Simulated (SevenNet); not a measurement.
**Rock-salt SrTe**

Calculation: the machine-learned potential SevenNet-0 (trained on PBE and PBE+U data).

Cell (relaxed at this level):

```yaml
crystal:
  lattice:
    - [0.00000, 3.36382, 3.36382]
    - [3.36382, 0.00000, 3.36382]
    - [3.36382, 3.36382, 0.00000]
  atoms:
    - { symbol: Sr, position: [0.00000, 0.00000, 0.00000] }
    - { symbol: Te, position: [0.50000, 0.50000, 0.50000] }
```

```
Item                                    Value
------------------------------  -------------
equilibrium lattice constant a        6.728 Å
equilibrium volume per atom     38.06 Å³/atom
```

Measured, for comparison: lattice constant a 6.659 Å (temperature not stated, not corrected to a static lattice, our sources range from 6.640 to 6.659; as tabulated in Roshan et al. (2021), arXiv:2110.13857); equilibrium volume per atom 36.91 Å³/atom (temperature not stated, not corrected to a static lattice; as tabulated in Roshan et al. (2021), arXiv:2110.13857). Computed (rounded) less measured: lattice constant a +1.0 % (+1.0 % to +1.3 % over the range), equilibrium volume per atom +3.1 %.

A machine-learned potential is trained on density-functional data: it inherits that level's misses and adds fitting errors of its own.
